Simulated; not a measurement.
# SiH₄ (singlet): correlated methods under varied settings at distance H1–H2 along a hydrogen transfer = 1.111 Å

Aim: run SiH₄ (singlet) at one geometry under a spread of methods and options, and see what each costs and gives.

Method: the settings change from run to run; program: unnamed code, Gaussian basis.

8 further runs of the same task are left out: 1 for a mislabelled method, 5 that didn't finish, 2 set aside as unsound or not needed.

### 1 What is computed

The geometry derives from fragments relaxed apart (PBE0/def2-TZVP) and kept rigid, so it is no stationary point. A hydrogen atom is moved between rigid fragments.

5 atoms, charge 0, spin multiplicity 1.

Atoms are counted from 1 here; the program's logs count them from 0.

Bond lengths: H2–Si3 1.714 Å, Si3–H4 1.526 Å, Si3–H5 1.526 Å. Angles: H2–Si3–H4 113.7°, H2–Si3–H5 113.7°, H4–Si3–H5 91.2°.

### 2 CASCI(6,6)/6-31G

File in.yaml:

```yaml
crystal:
  periodic: [false, false, false]
  atoms:
    - {symbol: H, position_ang: [-2.720976, 0.054876, 0.000000]}
    - {symbol: H, position_ang: [-1.609976, 0.054876, 0.000000]}
    - {symbol: Si, position_ang: [0.104024, 0.054876, 0.000000]}
    - {symbol: H, position_ang: [0.716204, -0.819409, 1.090012]}
    - {symbol: H, position_ang: [0.716204, -0.819409, -1.090012]}
basis:
  gaussian: {orbitals: 6-31G}
correlation: {active_space: {window: {electrons: 6, orbitals: 6}, fixed_orbitals: true}}
accuracy: high
```

Run with:

```console
$ dft run in.yaml --threads 1 --pin off --events-out ev --progress --plain --max-ram 2393MiB
```

Output:

```text
Functional definition: HF
  name "HF"
  cite "Fock, Z. Phys. 61, 126 (1930) doi:10.1007/BF01340294"
  parent pbe
  exchange = exact_x
  correlation = 0
466 factors; integrals over basis functions are off by at most 5.3e-9 eV
mean field evaluation 1: about -7918.7707 eV, gradient 7.0e0 eV
mean field evaluation 2: about -7918.7720 eV, gradient 7.0e0 eV
mean field evaluation 4: about -7919.1052 eV, gradient 3.7e-1 eV
mean field evaluation 8: about -7919.1068 eV, gradient 7.0e-7 eV
mean field -7919.10681308 eV, -291.0218076172 hartree, gradient 1.3e-8 eV, S^2 0.000000; 0 other end points of the search recorded, 0 dependent functions left out
reference -7919.10681308 eV, -291.0218076172 hartree; 9, 9 occupied and 12, 12 virtual orbitals, 466 factors
state -7919.88723138 eV, -291.0504874609 hartree
Total energy: -7919.88723138 eV, -291.0504874609 hartree
```

Wall time 0.15 s (1 thread of Intel Xeon 6975P-C, shared host).

From the report: 208 determinants; active occupations 1.99, 1.99, 1.84, 0.16, 0.01, 0.01.

### 3 MP2 on RHF/6-31G

in.yaml: that of step 2 with these lines changed.

```diff
@@ -10,3 +10,3 @@
   gaussian: {orbitals: 6-31G}
-correlation: {active_space: {window: {electrons: 6, orbitals: 6}, fixed_orbitals: true}}
-accuracy: high
+magnetization: {spin_polarized: false}
+correlation: {method: mp2, electrons: all}
```

Same command.

Output:

```text
Functional definition: HF
  name "HF"
  cite "Fock, Z. Phys. 61, 126 (1930) doi:10.1007/BF01340294"
  parent pbe
  exchange = exact_x
  correlation = 0
268 factors; integrals over basis functions are off by at most 6.4e-4 eV
mean field evaluation 1: about -7918.7709 eV, gradient 7.0e0 eV
mean field evaluation 2: about -7918.7719 eV, gradient 7.0e0 eV
mean field evaluation 4: about -7919.1052 eV, gradient 3.7e-1 eV
mean field evaluation 8: about -7919.1068 eV, gradient 1.8e-6 eV
mean field -7919.10675543 eV, -291.0218054985 hartree, gradient 1.1e-6 eV, S^2 0.000000; 0 other end points of the search recorded, 0 dependent functions left out; unrestricted orbitals would lower it
mean field evaluation 16: about -7919.7371 eV, gradient 1.7e-1 eV
reference -7919.10675543 eV, -291.0218054985 hartree; 9, 9 occupied and 12, 12 virtual orbitals, 268 factors
second order -2.10172205 eV of doubles, -0.00000000 eV of singles
Total energy: -7921.20847747 eV, -291.0990423591 hartree
```

Wall time 0.09 s (1 thread of Intel Xeon 6975P-C, shared host).

### 4 CCSDT/cc-pVDZ

in.yaml: that of step 3 with these lines changed.

```diff
@@ -9,4 +9,5 @@
 basis:
-  gaussian: {orbitals: 6-31G}
+  gaussian: {orbitals: cc-pVDZ, fitting: {mean_field: def2-universal-jkfit}}
 magnetization: {spin_polarized: false}
-correlation: {method: mp2, electrons: all}
+hamiltonian: {xc: {name: PBE}}
+correlation: {method: ccsdt, electrons: outside_noble_gas}
```

Same command.

Output:

```text
Functional definition: PBE
  name "PBE"
  cite "Perdew, Burke & Ernzerhof, Phys. Rev. Lett. 77, 3865 (1996) doi:10.1103/PhysRevLett.77.3865"
  parent pbe
  parameter kappa = 0.804
  parameter beta = 0.06672455060314922
  exchange = pbe_x(kappa = kappa, mu = beta*pi^2/3)
  correlation = pbe_c(beta = beta)
200 factors; integrals over basis functions are off by at most 4.1e-1 eV
mean field evaluation 1: about -7933.5380 eV, gradient 1.2e1 eV
mean field evaluation 2: about -7933.5381 eV, gradient 1.2e1 eV
mean field evaluation 4: about -7932.7206 eV, gradient 1.5e1 eV
mean field evaluation 8: about -7934.2693 eV, gradient 7.3e-2 eV
mean field evaluation 16: about -7934.2694 eV, gradient 5.5e-6 eV
mean field -7934.26936654 eV, -291.5790211795 hartree, gradient 5.5e-6 eV, S^2 0.000000; 0 other end points of the search recorded, 0 dependent functions left out; unrestricted orbitals would lower it
unrestricted determinant -7921.27333556 eV, -291.1014258499 hartree, S^2 0.8150
5 core orbitals not correlated: weight in the atoms' cores, before any rotation towards them, 1.000 or more for the frozen orbitals, at most 0.000 for the correlated occupied ones
reference -7920.16362619 eV, -291.0606447827 hartree; 4, 4 occupied and 29, 29 virtual orbitals, 200 factors
second order -3.86493779 eV of doubles, -0.25992052 eV of singles
cycle   1  -4.68225396 eV  change   -5.6e-1 eV  update   8.7e-2
cycle   2  -5.04567427 eV  change   -3.6e-1 eV  update   4.9e-2
cycle   3  -5.21559336 eV  change   -1.7e-1 eV  update   2.7e-2
cycle   4  -5.21152102 eV  change    4.1e-3 eV  update   1.3e-2
cycle   5  -5.22507610 eV  change   -1.4e-2 eV  update   6.8e-3
cycle   6  -5.22747409 eV  change   -2.4e-3 eV  update   3.2e-3
cycle   7  -5.22716676 eV  change    3.1e-4 eV  update   1.2e-3
cycle   8  -5.22764363 eV  change   -4.8e-4 eV  update   7.2e-4
cycle   9  -5.22793020 eV  change   -2.9e-4 eV  update   3.4e-4
cycle  10  -5.22753596 eV  change    3.9e-4 eV  update   1.7e-4
cycle  11  -5.22766772 eV  change   -1.3e-4 eV  update   7.8e-5
cycle  12  -5.22767824 eV  change   -1.1e-5 eV  update   3.3e-5
cycle  13  -5.22768528 eV  change   -7.0e-6 eV  update   1.1e-5
cycle  14  -5.22768069 eV  change    4.6e-6 eV  update   5.3e-6
cycle  15  -5.22767344 eV  change    7.3e-6 eV  update   2.3e-6
cycle  16  -5.22767300 eV  change    4.4e-7 eV  update   7.8e-7
Total energy: -7925.39129918 eV, -291.2527582219 hartree
```

It took 0.87 s on 1 thread of Intel Xeon 6975P-C, shared host.

From the report: correlation -5.2277 eV; T1 0.018; largest double amplitude 0.26. The orbitals are Kohn-Sham ones, so correlation energy and T1 don't compare with those on Hartree-Fock orbitals.

### 5 CCSD on RHF/6-31G

in.yaml: that of step 4 with these lines changed.

```diff
@@ -9,5 +9,4 @@
 basis:
-  gaussian: {orbitals: cc-pVDZ, fitting: {mean_field: def2-universal-jkfit}}
+  gaussian: {orbitals: 6-31G}
 magnetization: {spin_polarized: false}
-hamiltonian: {xc: {name: PBE}}
-correlation: {method: ccsdt, electrons: outside_noble_gas}
+correlation: {method: ccsd, electrons: outside_noble_gas}
```

The command is unchanged.

Output:

```text
Functional definition: HF
  name "HF"
  cite "Fock, Z. Phys. 61, 126 (1930) doi:10.1007/BF01340294"
  parent pbe
  exchange = exact_x
  correlation = 0
268 factors; integrals over basis functions are off by at most 6.4e-4 eV
mean field evaluation 1: about -7918.7709 eV, gradient 7.0e0 eV
mean field evaluation 2: about -7918.7719 eV, gradient 7.0e0 eV
mean field evaluation 4: about -7919.1052 eV, gradient 3.7e-1 eV
mean field evaluation 8: about -7919.1068 eV, gradient 1.8e-6 eV
mean field evaluation 16: about -7919.1068 eV, gradient 1.1e-6 eV
mean field -7919.10675543 eV, -291.0218054985 hartree, gradient 1.1e-6 eV, S^2 0.000000; 0 other end points of the search recorded, 0 dependent functions left out; unrestricted orbitals would lower it
5 core orbitals not correlated: weight in the atoms' cores, before any rotation towards them, 1.000 or more for the frozen orbitals, at most 0.000 for the correlated occupied ones
reference -7919.10675543 eV, -291.0218054985 hartree; 4, 4 occupied and 12, 12 virtual orbitals, 268 factors
second order -2.00047048 eV of doubles, -0.00000000 eV of singles
cycle   1  -2.54192073 eV  change   -5.4e-1 eV  update   8.6e-2
cycle   2  -2.94090788 eV  change   -4.0e-1 eV  update   5.0e-2
cycle   3  -2.98898957 eV  change   -4.8e-2 eV  update   2.1e-2
cycle   4  -3.00786393 eV  change   -1.9e-2 eV  update   1.0e-2
cycle   5  -3.01053142 eV  change   -2.7e-3 eV  update   3.9e-3
cycle   6  -3.00854305 eV  change    2.0e-3 eV  update   1.4e-3
cycle   7  -3.00932632 eV  change   -7.8e-4 eV  update   6.7e-4
cycle   8  -3.00955409 eV  change   -2.3e-4 eV  update   3.1e-4
cycle   9  -3.00929911 eV  change    2.5e-4 eV  update   1.1e-4
cycle  10  -3.00939981 eV  change   -1.0e-4 eV  update   3.5e-5
cycle  11  -3.00939312 eV  change    6.7e-6 eV  update   9.2e-6
Total energy: -7922.11614855 eV, -291.1323986560 hartree
```

Run time: 0.18 s. Hardware: 1 thread of Intel Xeon 6975P-C, shared host.

From the report: correlation -3.0094 eV; T1 0.025; largest double amplitude 0.25.

### 6 BCCD on RHF/6-31++G**

in.yaml: that of step 5 with these lines changed.

```diff
@@ -9,4 +9,5 @@
 basis:
-  gaussian: {orbitals: 6-31G}
+  gaussian: {orbitals: "6-31++G**"}
 magnetization: {spin_polarized: false}
-correlation: {method: ccsd, electrons: outside_noble_gas}
+correlation: {method: bccd, electrons: outside_noble_gas}
+scf: {omitted_lower_state_checks: [cluster_reference]}
```

Launched as before.

Output:

```text
Functional definition: HF
  name "HF"
  cite "Fock, Z. Phys. 61, 126 (1930) doi:10.1007/BF01340294"
  parent pbe
  exchange = exact_x
  correlation = 0
these checks for a lower state are left out or cut short: cluster_reference
424 factors; integrals over basis functions are off by at most 1.3e-3 eV
mean field evaluation 1: about -7919.6904 eV, gradient 8.6e0 eV
mean field evaluation 2: about -7919.6949 eV, gradient 8.6e0 eV
mean field evaluation 4: about -7920.2052 eV, gradient 4.8e-1 eV
mean field evaluation 8: about -7920.2075 eV, gradient 3.2e-4 eV
mean field -7920.20749485 eV, -291.0622569265 hartree, gradient 1.0e-6 eV, S^2 0.000000; 0 other end points of the search recorded, 0 dependent functions left out; unrestricted orbitals would lower it
5 core orbitals not correlated: weight in the atoms' cores, before any rotation towards them, 1.000 or more for the frozen orbitals, at most 0.000 for the correlated occupied ones
reference -7920.20749485 eV, -291.0622569265 hartree; 4, 4 occupied and 38, 38 virtual orbitals, 424 factors
second order -3.32657763 eV of doubles, -0.00000000 eV of singles
cycle   1  -3.96141477 eV  change   -6.3e-1 eV  update   8.3e-2
cycle   2  -4.31039602 eV  change   -3.5e-1 eV  update   4.4e-2
cycle   3  -4.34621729 eV  change   -3.6e-2 eV  update   1.9e-2
cycle   4  -4.35231319 eV  change   -6.1e-3 eV  update   9.5e-3
cycle   5  -4.35219571 eV  change    1.2e-4 eV  update   3.5e-3
cycle   6  -4.35078413 eV  change    1.4e-3 eV  update   1.2e-3
cycle   7  -4.35066512 eV  change    1.2e-4 eV  update   6.1e-4
cycle   8  -4.35098490 eV  change   -3.2e-4 eV  update   2.5e-4
cycle   9  -4.35089861 eV  change    8.6e-5 eV  update   1.4e-4
cycle  10  -4.35087735 eV  change    2.1e-5 eV  update   5.9e-5
cycle  11  -4.35088587 eV  change   -8.5e-6 eV  update   2.1e-5
cycle  12  -4.35088236 eV  change    3.5e-6 eV  update   5.6e-6
Total energy: -7924.55837722 eV, -291.2221489041 hartree
Checks for a lower state left out: cluster_reference
```

It took 0.45 s on 1 thread of Intel Xeon 6975P-C, shared host.

From the report: correlation -4.3509 eV; largest double amplitude 0.20.

### 7 BCCD(T) on UHF/def2-SVP

in.yaml: that of step 6 with these lines changed.

```diff
@@ -9,5 +9,4 @@
 basis:
-  gaussian: {orbitals: "6-31++G**"}
-magnetization: {spin_polarized: false}
-correlation: {method: bccd, electrons: outside_noble_gas}
-scf: {omitted_lower_state_checks: [cluster_reference]}
+  gaussian: {orbitals: def2-SVP}
+magnetization: {spin_polarized: true, initial_magnetization: 0}
+correlation: {method: bccd_t, electrons: all}
```

The command is unchanged.

Output:

```text
Functional definition: HF
  name "HF"
  cite "Fock, Z. Phys. 61, 126 (1930) doi:10.1007/BF01340294"
  parent pbe
  exchange = exact_x
  correlation = 0
379 factors; integrals over basis functions are off by at most 1.2e-3 eV
mean field evaluation 1: about -7917.6201 eV, gradient 6.0e0 eV
mean field evaluation 2: about -7917.6235 eV, gradient 6.0e0 eV
mean field evaluation 4: about -7918.0573 eV, gradient 3.5e-1 eV
mean field evaluation 8: about -7918.0598 eV, gradient 6.1e-4 eV
mean field evaluation 16: about -7918.7560 eV, gradient 1.9e-4 eV
mean field evaluation 32: about -7918.0534 eV, gradient 3.5e-1 eV
mean field evaluation 64: about -7918.7560 eV, gradient 6.7e-5 eV
mean field evaluation 96: about -7914.7206 eV, gradient 1.2e1 eV
mean field evaluation 128: about -7916.6594 eV, gradient 1.2e-1 eV
mean field evaluation 160: about -7916.6202 eV, gradient 8.2e-1 eV
mean field evaluation 192: about -7916.6597 eV, gradient 9.7e-3 eV
mean field -7918.75602959 eV, -291.0089165620 hartree, gradient 2.2e-6 eV, S^2 0.820289; 7 other end points of the search recorded, 0 dependent functions left out
determinant -7918.75602959 eV, -291.0089165620 hartree, with singles and doubles -7922.77921308 eV, -291.1567658282 hartree
determinant -7916.65967186 eV, -290.9318768362 hartree, with singles and doubles -7921.56234437 eV, -291.1120467279 hartree
reference -7918.75602959 eV, -291.0089165620 hartree; 9, 9 occupied and 29, 29 virtual orbitals, 379 factors
second order -3.05991762 eV of doubles, -0.00000000 eV of singles
cycle   1  -4.05988458 eV  change   -3.7e-2 eV  update   2.5e-2
cycle   2  -4.05468379 eV  change    5.2e-3 eV  update   1.5e-2
cycle   3  -4.06033729 eV  change   -5.7e-3 eV  update   1.3e-2
cycle   4  -4.11287950 eV  change   -5.3e-2 eV  update   1.2e-2
cycle   5  -4.14911809 eV  change   -3.6e-2 eV  update   1.0e-2
cycle   6  -4.14168298 eV  change    7.4e-3 eV  update   1.0e-2
cycle   7  -4.26506621 eV  change   -1.2e-1 eV  update   8.1e-3
cycle   8  -4.20098852 eV  change    6.4e-2 eV  update   1.6e-2
cycle   9  -4.27754473 eV  change   -7.7e-2 eV  update   8.7e-3
cycle  10  -4.09914577 eV  change    1.8e-1 eV  update   1.3e-2
cycle  11  -4.11561235 eV  change   -1.6e-2 eV  update   5.5e-3
cycle  12  -4.19286184 eV  change   -7.7e-2 eV  update   3.9e-3
cycle  13  -4.11637855 eV  change    7.6e-2 eV  update   3.7e-3
cycle  14  -4.14751163 eV  change   -3.1e-2 eV  update   3.4e-3
cycle  15  -4.14894920 eV  change   -1.4e-3 eV  update   8.1e-4
cycle  16  -4.15316106 eV  change   -4.2e-3 eV  update   6.2e-4
cycle  17  -4.15128494 eV  change    1.9e-3 eV  update   3.0e-4
cycle  18  -4.15285148 eV  change   -1.6e-3 eV  update   1.8e-4
cycle  19  -4.15186719 eV  change    9.8e-4 eV  update   8.1e-5
cycle  20  -4.15288679 eV  change   -1.0e-3 eV  update   1.0e-4
cycle  21  -4.15291087 eV  change   -2.4e-5 eV  update   2.5e-5
cycle  22  -4.15300315 eV  change   -9.2e-5 eV  update   1.6e-5
cycle  23  -4.15298599 eV  change    1.7e-5 eV  update   6.9e-6
perturbative correction -0.16064424 eV, -0.0059035670 hartree
Total energy: -7923.06965982 eV, -291.1674395491 hartree
```

It took 2.2 s on 1 thread of Intel Xeon 6975P-C, shared host.

From the report: ⟨S²⟩ of the determinant 0.820 (pure singlet: 0.00); correlation -4.3136 eV; largest double amplitude 0.23. The determinant is far from a pure spin state, so its energy mixes those of several spin states (harmless only where they are near-degenerate, as at dissociation).

### 8 NEVPT4(SD)(4,7)/6-31G

in.yaml: that of step 7 with these lines changed.

```diff
@@ -9,4 +9,5 @@
 basis:
-  gaussian: {orbitals: def2-SVP}
-magnetization: {spin_polarized: true, initial_magnetization: 0}
-correlation: {method: bccd_t, electrons: all}
+  gaussian: {orbitals: 6-31G, point_charges: [{charge: 0.50, position_ang: [5.240, 0.757, -0.011]}]}
+hamiltonian: {pseudopotentials: {relativity: none}}
+correlation: {method: fic_nevpt4_sd, electrons: all, active_space: {window: {electrons: 4, orbitals: 7}, states: [{multiplicity: 1, weights: [1, 0.5, 1, 1]}], root: 3}}
+accuracy: high
```

Same command.

Output:

```text
Functional definition: HF
  name "HF"
  cite "Fock, Z. Phys. 61, 126 (1930) doi:10.1007/BF01340294"
  parent pbe
  exchange = exact_x
  correlation = 0
466 factors; integrals over basis functions are off by at most 5.3e-9 eV
mean field evaluation 1: about -7918.6932 eV, gradient 7.5e0 eV
mean field evaluation 2: about -7918.6945 eV, gradient 7.4e0 eV
mean field evaluation 4: about -7919.0759 eV, gradient 4.5e-1 eV
mean field evaluation 8: about -7919.0779 eV, gradient 8.2e-7 eV
mean field -7919.07786070 eV, -291.0207436370 hartree, gradient 1.4e-8 eV, S^2 0.000000; 0 other end points of the search recorded, 0 dependent functions left out; unrestricted orbitals would lower it
reference -7919.07786070 eV, -291.0207436370 hartree; 9, 9 occupied and 12, 12 virtual orbitals, 466 factors
state -7920.08608745 eV, -291.0577952866 hartree
state -7916.99703261 eV, -290.9442746149 hartree
state -7915.11739576 eV, -290.8751992348 hartree
state -7914.86539443 eV, -290.8659383568 hartree
state -7920.08608745 eV, -291.0577952866 hartree; corrected -7922.17875903 eV, -291.1346995488 hartree
state -7916.99703261 eV, -290.9442746149 hartree; corrected -7919.52618104 eV, -291.0372191055 hartree
state -7915.11739576 eV, -290.8751992348 hartree; corrected -7917.79932239 eV, -290.9737582205 hartree
state -7914.86539443 eV, -290.8659383568 hartree; corrected -7917.41715140 eV, -290.9597136958 hartree
Total energy: -7917.41715140 eV, -290.9597136958 hartree
```

It took 2 s on 1 thread of Intel Xeon 6975P-C, shared host.

From the report: 441 determinants; active occupations (of the averaged states) 1.68, 1.28, 0.95, 0.04, 0.02, 0.02, 0.01.

(Continued in part 2 of 2.)
